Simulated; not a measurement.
A calculation on chalcopyrite ZnSiP2 returned lattice constant a 5.353 Å, lattice parameter c 10.416 Å, equilibrium volume per atom 18.66 Å³/atom, bulk modulus 92.6 GPa, cohesive energy 3.84 eV/atom, band gap 1.27 eV.

For reference: lattice constant a 5.399 Å (measured, 293 K, no zero-point or thermal correction; as tabulated in Martinez et al. (2015), arXiv:1506.05371); lattice parameter c 10.450 Å (measured, 293 K, not corrected to a static lattice; as tabulated in Martinez et al. (2015), arXiv:1506.05371); band gap 2.1 eV (measured, temperature not stated, no zero-point or thermal correction, single crystal, optical, our sources range from 2.07 to 2.30; as tabulated in Martinez et al. (2015), arXiv:1506.05371).

Problem. Which level of theory produced these numbers?
(A) PBE-D3(BJ)
(B) RPBE
(C) revPBE
(D) r²SCAN

Solution. A, PBE-D3(BJ)

The others give: RPBE 5.468 Å, 10.613 Å, 19.83 Å³/atom, 78.1 GPa, 3.13 eV/atom, 1.49 eV; r²SCAN 5.377 Å, 10.468 Å, 18.92 Å³/atom, 93.6 GPa, 3.63 eV/atom, 1.56 eV; revPBE 5.454 Å, 10.593 Å, 19.70 Å³/atom, 79.7 GPa, 3.18 eV/atom, 1.45 eV.

Unless a cell is named, each level is at its own relaxed cell (PBE-D3(BJ) 18.66, r²SCAN 18.92, revPBE 19.70, RPBE 19.83 Å³/atom).

Density-functional gaps are differences of (generalised) Kohn–Sham levels.

The program's density-functional and Hartree–Fock values are scalar-relativistic unless marked +SOC, with PAW data made under PBE.
